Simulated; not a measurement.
SbSI (Pnma, No. 62) was calculated with dielectric-dependent PBEsol hybrid (PAW).

Run with plane-wave cutoff 460 eV, 4×6×2 k mesh (along the axes of the cell as run), Fermi–Dirac smearing 0.01 eV, exact-exchange fraction 0.091 as found, scalar-relativistic PAW data made under PBE.

Cell (relaxed with PBEsol):

```
ISSb
1.0
    8.45969     0.00000     0.00000
    0.00000     4.03547     0.00000
    0.00000     0.00000    10.18904
Sb S I
4 4 4
Direct
  0.62021   0.75000   0.37501
  0.37979   0.25000   0.62499
  0.87979   0.25000   0.87501
  0.12021   0.75000   0.12499
  0.84143   0.75000   0.04449
  0.15857   0.25000   0.95551
  0.65857   0.25000   0.54449
  0.34143   0.75000   0.45551
  0.01732   0.75000   0.67331
  0.98268   0.25000   0.32669
  0.48268   0.25000   0.17331
  0.51732   0.75000   0.82669
```

### Question
What does this level give for the band gap, smallest direct gap on the k points sampled and direct gap at Γ?

### Answer

* **band gap**: 1.96 eV
* **smallest direct gap on the k points sampled**: 2.13 eV
* **direct gap at Γ**: 2.53 eV

Measured, for comparison: band gap 1.88 eV (temperature not stated, no zero-point or thermal correction, indirect; as tabulated in Butler et al. (2014), arXiv:1412.6929).

Note: the cell comes from a level without a dispersion term, which matters for the spacing of layers, chains or molecules; cell and atoms aren't relaxed at this level (pressure -0.3 GPa).

Spin–orbit coupling is not included.

The computed numbers hold no vibrational or temperature effects.

The program is an electronic-structure code.
